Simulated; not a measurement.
# C₂H₂OS: a few dozen steps of dynamics

Aim: follow C₂H₂OS for 20 steps at constant energy (700 K) and see how far bonds stretch and how energy moves between motion and potential.

The runs use an electronic-structure code, Gaussian basis; BLYP/def2-SVP with D3(BJ) with three-body dispersion.

## 1. Structure used throughout

The geometry comes from an earlier relaxation with PBE0-D4/def2-TZVP; it is a stationary point.

SMILES `O=C=CS`, 6 atoms, charge 0, spin multiplicity 1.

Atoms are counted from 1 here; the program's logs count them from 0.

Bond lengths: O1–C2 1.153 Å, C2–C3 1.315 Å, C3–S4 1.754 Å, C3–H5 1.081 Å, S4–H6 1.348 Å. Angles: O1–C2–C3 178.9°, C2–C3–S4 116.6°, C2–C3–H5 120.0°, S4–C3–H5 123.3°, C3–S4–H6 99.1°.

## 2. The run

in.yaml reads:

```yaml
crystal:
  periodic: [false, false, false]
  atoms:
    - {symbol: O, position_ang: [-0.485716, -2.220138, -0.161405]}
    - {symbol: C, position_ang: [-0.052681, -1.171165, 0.044030]}
    - {symbol: C, position_ang: [0.433829, 0.031998, 0.255810]}
    - {symbol: S, position_ang: [0.059283, 1.254246, -0.944985]}
    - {symbol: H, position_ang: [1.085940, 0.210238, 1.099898]}
    - {symbol: H, position_ang: [-0.998554, 1.830821, -0.339547]}
basis:
  gaussian: {orbitals: def2-SVP}
hamiltonian: {xc: {name: BLYP}, dispersion: d3bjatm}
md: {timestep: 0.5 fs, n_steps: 20, ensemble: nve, temperature: 700, initial_velocities: maxwell_boltzmann, seed: 452}
```

The run is started by

```sh
$ dft run in.yaml --threads 2 --pin off --events-out ev --progress --plain --max-ram 4352MiB
```

The program printed:

```text
Functional definition: BLYP
  name "BLYP"
  cite "Becke, Phys. Rev. A 38, 3098 (1988) doi:10.1103/PhysRevA.38.3098"
  cite "Lee, Yang & Parr, Phys. Rev. B 37, 785 (1988) doi:10.1103/PhysRevB.37.785"
  parameter beta = 0.0042
  parameter a = 0.04918
  parameter b = 0.132
  parameter c = 0.2533
  parameter d = 0.349
  exchange = b88_x(beta = beta)
  correlation = lyp_c(a = a, b = b, c = c, d = d)
780 factors; their error is unknown
mean field evaluation 1: about -14974.4308 eV, gradient 5.0e1 eV
mean field evaluation 2: about -14965.3387 eV, gradient 7.9e1 eV
mean field evaluation 4: about -14979.9119 eV, gradient 1.2e1 eV
mean field evaluation 8: about -14980.1852 eV, gradient 2.0e-1 eV
mean field evaluation 16: about -14980.1464 eV, gradient 8.8e-5 eV
mean field -14980.14643691 eV, -550.5102276485 hartree, gradient 1.7e-5 eV, S^2 0.000000; 0 other end points of the search recorded, 0 dependent functions left out
the calculation of the forces begins
reference -14980.14667485 eV, -550.5102363928 hartree; 19, 19 occupied and 51, 51 virtual orbitals, 780 factors
md step     0: t =     0.00 fs  T =   700.0 K  F+E_penalty+E_count = -14980.40448715 eV  E_kin = 0.361928 eV  conserved = -14980.04255915 eV  (28 SCF iters)
these checks for a lower state are left out or cut short: starts, cluster_reference, orbital_swaps, neighbouring_geometries, increment
780 factors; their error is unknown
mean field -14980.11488663 eV, -550.5090681972 hartree, gradient 1.4e-5 eV, S^2 0.000000; 0 other end points of the search recorded, 0 dependent functions left out
the calculation of the forces begins
reference -14980.11512435 eV, -550.5090769331 hartree; 19, 19 occupied and 51, 51 virtual orbitals, 780 factors
md step     1: t =     0.50 fs  T =   640.6 K  F+E_penalty+E_count = -14980.37328915 eV  E_kin = 0.331227 eV  conserved = -14980.04206225 eV  (32 SCF iters)
these checks for a lower state are left out or cut short: starts, cluster_reference, orbital_swaps, neighbouring_geometries, increment
780 factors; their error is unknown
mean field evaluation 32: about -14980.0750 eV, gradient 1.4e-5 eV
mean field -14980.07499793 eV, -550.5076023144 hartree, gradient 1.4e-5 eV, S^2 0.000000; 0 other end points of the search recorded, 0 dependent functions left out
the calculation of the forces begins
reference -14980.07523536 eV, -550.5076110398 hartree; 19, 19 occupied and 51, 51 virtual orbitals, 780 factors
md step     2: t =     1.00 fs  T =   565.6 K  F+E_penalty+E_count = -14980.33368359 eV  E_kin = 0.292431 eV  conserved = -14980.04125216 eV  (32 SCF iters)
these checks for a lower state are left out or cut short: starts, cluster_reference, orbital_swaps, neighbouring_geometries, increment
780 factors; their error is unknown
mean field -14980.03951647 eV, -550.5062983948 hartree, gradient 1.4e-5 eV, S^2 0.000000; 0 other end points of the search recorded, 0 dependent functions left out
the calculation of the forces begins
reference -14980.03975364 eV, -550.5063071105 hartree; 19, 19 occupied and 51, 51 virtual orbitals, 780 factors
md step     3: t =     1.50 fs  T =   498.8 K  F+E_penalty+E_count = -14980.29839869 eV  E_kin = 0.257911 eV  conserved = -14980.04048744 eV  (32 SCF iters)
these checks for a lower state are left out or cut short: starts, cluster_reference, orbital_swaps, neighbouring_geometries, increment
780 factors; their error is unknown
mean field -14980.02018578 eV, -550.5055880051 hartree, gradient 1.4e-5 eV, S^2 0.000000; 0 other end points of the search recorded, 0 dependent functions left out
the calculation of the forces begins
reference -14980.02042276 eV, -550.5055967141 hartree; 19, 19 occupied and 51, 51 virtual orbitals, 780 factors
md step     4: t =     2.00 fs  T =   462.2 K  F+E_penalty+E_count = -14980.27916829 eV  E_kin = 0.238966 eV  conserved = -14980.04020203 eV  (32 SCF iters)
these checks for a lower state are left out or cut short: starts, cluster_reference, orbital_swaps, neighbouring_geometries, increment
780 factors; their error is unknown
mean field -14980.02135783 eV, -550.5056310771 hartree, gradient 1.4e-5 eV, S^2 0.000000; 0 other end points of the search recorded, 0 dependent functions left out
the calculation of the forces begins
reference -14980.02159474 eV, -550.5056397834 hartree; 19, 19 occupied and 51, 51 virtual orbitals, 780 factors
md step     5: t =     2.50 fs  T =   463.7 K  F+E_penalty+E_count = -14980.28034353 eV  E_kin = 0.239768 eV  conserved = -14980.04057545 eV  (32 SCF iters)
these checks for a lower state are left out or cut short: starts, cluster_reference, orbital_swaps, neighbouring_geometries, increment
780 factors; their error is unknown
mean field -14980.03739036 eV, -550.5062202617 hartree, gradient 1.5e-5 eV, S^2 0.000000; 0 other end points of the search recorded, 0 dependent functions left out
the calculation of the forces begins
reference -14980.03762731 eV, -550.5062289695 hartree; 19, 19 occupied and 51, 51 virtual orbitals, 780 factors
md step     6: t =     3.00 fs  T =   493.0 K  F+E_penalty+E_count = -14980.29629018 eV  E_kin = 0.254918 eV  conserved = -14980.04137264 eV  (31 SCF iters)
these checks for a lower state are left out or cut short: starts, cluster_reference, orbital_swaps, neighbouring_geometries, increment
780 factors; their error is unknown
mean field evaluation 64: about -14980.0561 eV, gradient 3.3e-5 eV
mean field -14980.05605221 eV, -550.5069060719 hartree, gradient 1.5e-5 eV, S^2 0.000000; 0 other end points of the search recorded, 0 dependent functions left out
the calculation of the forces begins
reference -14980.05628927 eV, -550.5069147837 hartree; 19, 19 occupied and 51, 51 virtual orbitals, 780 factors
md step     7: t =     3.50 fs  T =   527.3 K  F+E_penalty+E_count = -14980.31479265 eV  E_kin = 0.272650 eV  conserved = -14980.04214250 eV  (32 SCF iters)
these checks for a lower state are left out or cut short: starts, cluster_reference, orbital_swaps, neighbouring_geometries, increment
780 factors; their error is unknown
mean field -14980.06518225 eV, -550.5072415948 hartree, gradient 1.5e-5 eV, S^2 0.000000; 0 other end points of the search recorded, 0 dependent functions left out
the calculation of the forces begins
reference -14980.06541944 eV, -550.5072503114 hartree; 19, 19 occupied and 51, 51 virtual orbitals, 780 factors
md step     8: t =     4.00 fs  T =   543.8 K  F+E_penalty+E_count = -14980.32371081 eV  E_kin = 0.281162 eV  conserved = -14980.04254869 eV  (31 SCF iters)
these checks for a lower state are left out or cut short: starts, cluster_reference, orbital_swaps, neighbouring_geometries, increment
780 factors; their error is unknown
mean field -14980.05787922 eV, -550.5069732134 hartree, gradient 1.6e-5 eV, S^2 0.000000; 0 other end points of the search recorded, 0 dependent functions left out
the calculation of the forces begins
reference -14980.05811651 eV, -550.5069819335 hartree; 19, 19 occupied and 51, 51 virtual orbitals, 780 factors
md step     9: t =     4.50 fs  T =   529.3 K  F+E_penalty+E_count = -14980.31616690 eV  E_kin = 0.273648 eV  conserved = -14980.04251904 eV  (31 SCF iters)
these checks for a lower state are left out or cut short: starts, cluster_reference, orbital_swaps, neighbouring_geometries, increment
780 factors; their error is unknown
mean field -14980.03388777 eV, -550.5060915439 hartree, gradient 1.6e-5 eV, S^2 0.000000; 0 other end points of the search recorded, 0 dependent functions left out
the calculation of the forces begins
reference -14980.03412509 eV, -550.5061002653 hartree; 19, 19 occupied and 51, 51 virtual orbitals, 780 factors
md step    10: t =     5.00 fs  T =   483.0 K  F+E_penalty+E_count = -14980.29192831 eV  E_kin = 0.249755 eV  conserved = -14980.04217310 eV  (32 SCF iters)
these checks for a lower state are left out or cut short: starts, cluster_reference, orbital_swaps, neighbouring_geometries, increment
780 factors; their error is unknown
mean field -14979.99801474 eV, -550.5047732342 hartree, gradient 1.6e-5 eV, S^2 0.000000; 0 other end points of the search recorded, 0 dependent functions left out
the calculation of the forces begins
reference -14979.99825203 eV, -550.5047819547 hartree; 19, 19 occupied and 51, 51 virtual orbitals, 780 factors
md step    11: t =     5.50 fs  T =   414.2 K  F+E_penalty+E_count = -14980.25582075 eV  E_kin = 0.214135 eV  conserved = -14980.04168624 eV  (31 SCF iters)
these checks for a lower state are left out or cut short: starts, cluster_reference, orbital_swaps, neighbouring_geometries, increment
780 factors; their error is unknown
mean field evaluation 96: about -14979.9920 eV, gradient 9.8e-1 eV
mean field -14979.95752791 eV, -550.5032853706 hartree, gradient 1.7e-5 eV, S^2 0.000000; 0 other end points of the search recorded, 0 dependent functions left out
the calculation of the forces begins
reference -14979.95776515 eV, -550.5032940891 hartree; 19, 19 occupied and 51, 51 virtual orbitals, 780 factors
md step    12: t =     6.00 fs  T =   336.4 K  F+E_penalty+E_count = -14980.21512470 eV  E_kin = 0.173923 eV  conserved = -14980.04120124 eV  (31 SCF iters)
these checks for a lower state are left out or cut short: starts, cluster_reference, orbital_swaps, neighbouring_geometries, increment
780 factors; their error is unknown
mean field -14979.91990439 eV, -550.5019027321 hartree, gradient 1.7e-5 eV, S^2 0.000000; 0 other end points of the search recorded, 0 dependent functions left out
the calculation of the forces begins
reference -14979.92014159 eV, -550.5019114489 hartree; 19, 19 occupied and 51, 51 virtual orbitals, 780 factors
md step    13: t =     6.50 fs  T =   264.0 K  F+E_penalty+E_count = -14980.17732346 eV  E_kin = 0.136518 eV  conserved = -14980.04080589 eV  (31 SCF iters)
these checks for a lower state are left out or cut short: starts, cluster_reference, orbital_swaps, neighbouring_geometries, increment
780 factors; their error is unknown
mean field -14979.89135943 eV, -550.5008537240 hartree, gradient 1.7e-5 eV, S^2 0.000000; 0 other end points of the search recorded, 0 dependent functions left out
the calculation of the forces begins
reference -14979.89159662 eV, -550.5008624407 hartree; 19, 19 occupied and 51, 51 virtual orbitals, 780 factors
md step    14: t =     7.00 fs  T =   209.1 K  F+E_penalty+E_count = -14980.14863371 eV  E_kin = 0.108089 eV  conserved = -14980.04054481 eV  (32 SCF iters)
these checks for a lower state are left out or cut short: starts, cluster_reference, orbital_swaps, neighbouring_geometries, increment
780 factors; their error is unknown
mean field -14979.87604287 eV, -550.5002908510 hartree, gradient 1.7e-5 eV, S^2 0.000000; 0 other end points of the search recorded, 0 dependent functions left out
the calculation of the forces begins
reference -14979.87628011 eV, -550.5002995693 hartree; 19, 19 occupied and 51, 51 virtual orbitals, 780 factors
md step    15: t =     7.50 fs  T =   179.4 K  F+E_penalty+E_count = -14980.13320526 eV  E_kin = 0.092767 eV  conserved = -14980.04043831 eV  (31 SCF iters)
these checks for a lower state are left out or cut short: starts, cluster_reference, orbital_swaps, neighbouring_geometries, increment
780 factors; their error is unknown
mean field evaluation 128: about -14979.8757 eV, gradient 8.4e-4 eV
mean field -14979.87565007 eV, -550.5002764155 hartree, gradient 1.8e-5 eV, S^2 0.000000; 0 other end points of the search recorded, 0 dependent functions left out
the calculation of the forces begins
reference -14979.87588740 eV, -550.5002851374 hartree; 19, 19 occupied and 51, 51 virtual orbitals, 780 factors
md step    16: t =     8.00 fs  T =   178.4 K  F+E_penalty+E_count = -14980.13273476 eV  E_kin = 0.092240 eV  conserved = -14980.04049518 eV  (32 SCF iters)
these checks for a lower state are left out or cut short: starts, cluster_reference, orbital_swaps, neighbouring_geometries, increment
780 factors; their error is unknown
mean field -14979.88926485 eV, -550.5007767497 hartree, gradient 1.8e-5 eV, S^2 0.000000; 0 other end points of the search recorded, 0 dependent functions left out
the calculation of the forces begins
reference -14979.88950231 eV, -550.5007854760 hartree; 19, 19 occupied and 51, 51 virtual orbitals, 780 factors
780 factors; their error is unknown
mean field -14979.88926485 eV, -550.5007767497 hartree, gradient 1.8e-5 eV, S^2 0.000000; 1 other end points of the search recorded, 0 dependent functions left out
the calculation of the forces begins
reference -14979.88950231 eV, -550.5007854760 hartree; 19, 19 occupied and 51, 51 virtual orbitals, 780 factors
md step    17: t =     8.50 fs  T =   204.2 K  F+E_penalty+E_count = -14980.14630953 eV  E_kin = 0.105594 eV  conserved = -14980.04071538 eV  (28 SCF iters)
these checks for a lower state are left out or cut short: starts, cluster_reference, orbital_swaps, neighbouring_geometries, increment
780 factors; their error is unknown
mean field evaluation 160: about -14979.9134 eV, gradient 8.2e-4 eV
mean field -14979.91339818 eV, -550.5016636330 hartree, gradient 1.8e-5 eV, S^2 0.000000; 0 other end points of the search recorded, 0 dependent functions left out
the calculation of the forces begins
reference -14979.91363575 eV, -550.5016723635 hartree; 19, 19 occupied and 51, 51 virtual orbitals, 780 factors
md step    18: t =     9.00 fs  T =   250.2 K  F+E_penalty+E_count = -14980.17044416 eV  E_kin = 0.129362 eV  conserved = -14980.04108168 eV  (32 SCF iters)
these checks for a lower state are left out or cut short: starts, cluster_reference, orbital_swaps, neighbouring_geometries, increment
780 factors; their error is unknown
mean field -14979.94234334 eV, -550.5027273482 hartree, gradient 1.8e-5 eV, S^2 0.000000; 0 other end points of the search recorded, 0 dependent functions left out
the calculation of the forces begins
reference -14979.94258098 eV, -550.5027360812 hartree; 19, 19 occupied and 51, 51 virtual orbitals, 780 factors
md step    19: t =     9.50 fs  T =   305.4 K  F+E_penalty+E_count = -14980.19943262 eV  E_kin = 0.157890 eV  conserved = -14980.04154214 eV  (31 SCF iters)
these checks for a lower state are left out or cut short: starts, cluster_reference, orbital_swaps, neighbouring_geometries, increment
780 factors; their error is unknown
mean field -14979.96909536 eV, -550.5037104666 hartree, gradient 1.8e-5 eV, S^2 0.000000; 0 other end points of the search recorded, 0 dependent functions left out
the calculation of the forces begins
reference -14979.96933298 eV, -550.5037191989 hartree; 19, 19 occupied and 51, 51 virtual orbitals, 780 factors
780 factors; their error is unknown
mean field evaluation 192: about -14979.9691 eV, gradient 3.5e-3 eV
mean field -14979.96909536 eV, -550.5037104666 hartree, gradient 1.8e-5 eV, S^2 0.000000; 1 other end points of the search recorded, 0 dependent functions left out
the calculation of the forces begins
reference -14979.96933298 eV, -550.5037191989 hartree; 19, 19 occupied and 51, 51 virtual orbitals, 780 factors
md step    20: t =    10.00 fs  T =   356.4 K  F+E_penalty+E_count = -14980.22626493 eV  E_kin = 0.184273 eV  conserved = -14980.04199179 eV  (30 SCF iters)
Total energy: -14980.22650255 eV, -550.5131700065 hartree
Atom 0 at    -0.507449    -2.251006    -0.171476 Å, force     0.696082     1.665950     0.612792 eV/Å
Atom 1 at    -0.054419    -1.174128     0.082129 Å, force    -0.408455    -1.398994    -0.802981 eV/Å
Atom 2 at     0.467110     0.058840     0.193833 Å, force     0.483300    -1.185526     2.387696 eV/Å
Atom 3 at     0.067129     1.258556    -0.927604 Å, force    -1.415388     1.869497    -1.907337 eV/Å
Atom 4 at     1.002523     0.411580     1.104288 Å, force    -0.066748    -0.727705    -0.094943 eV/Å
Atom 5 at    -1.195587     1.697812    -0.452383 Å, force     0.711208    -0.223221    -0.195227 eV/Å
Dipole moment:    -0.052331     0.144544     0.252933 e Å
```

Run time: 15 s. Hardware: 2 threads of Arm Neoverse V2, shared host.

## 3. The trajectory

One row in 1; energies are counted from the first frame:

```tsv
time (fs)	T (K)	potential (meV)	conserved (meV)	C3–H5 (Å)
0.0	700	0.0	0.00	1.081
0.5	641	31.2	0.50	1.062
1.0	566	70.8	1.31	1.046
1.5	499	106.1	2.07	1.035
2.0	462	125.3	2.36	1.032
2.5	464	124.1	1.98	1.035
3.0	493	108.2	1.19	1.046
3.5	527	89.7	0.42	1.062
4.0	544	80.8	0.01	1.082
4.5	529	88.3	0.04	1.103
5.0	483	112.6	0.39	1.124
5.5	414	148.7	0.87	1.143
6.0	336	189.4	1.36	1.159
6.5	264	227.2	1.75	1.170
7.0	209	255.9	2.01	1.177
7.5	179	271.3	2.12	1.178
8.0	178	271.8	2.06	1.174
8.5	204	258.2	1.84	1.165
9.0	250	234.0	1.48	1.151
9.5	305	205.1	1.02	1.134
10.0	356	178.2	0.57	1.114
```

Positions (Å) and forces (eV/Å) at 10.0 fs:

```xyz
6

O    -0.507   -2.251   -0.171    0.696    1.666    0.613
C    -0.054   -1.174    0.082   -0.408   -1.399   -0.803
C     0.467    0.059    0.194    0.483   -1.186    2.388
S     0.067    1.259   -0.928   -1.415    1.869   -1.907
H     1.003    0.412    1.104   -0.067   -0.728   -0.095
H    -1.196    1.698   -0.452    0.711   -0.223   -0.195
```

## 4. Results

```
                              quantity                          value
                                length             20 steps of 0.5 fs
     temperature, first and last frame                     700, 356 K
              temperature, second half  mean 289 K, from 178 to 483 K
                swing of the potential                        272 meV
largest change of the conserved energy                       2.36 meV
                        range of C3–H5               1.032 to 1.178 Å
```

In words: The temperature starts at 700 K and ranges from 178 to 700 K; in so small a system it swings widely. The conserved energy moves by 2.36 meV, 0.9 % of the potential's swing, so the step is short enough for this stretch. C3–H5 swings most, by 0.15 Å; no bond breaks. A run of 10 fs gives no averages.
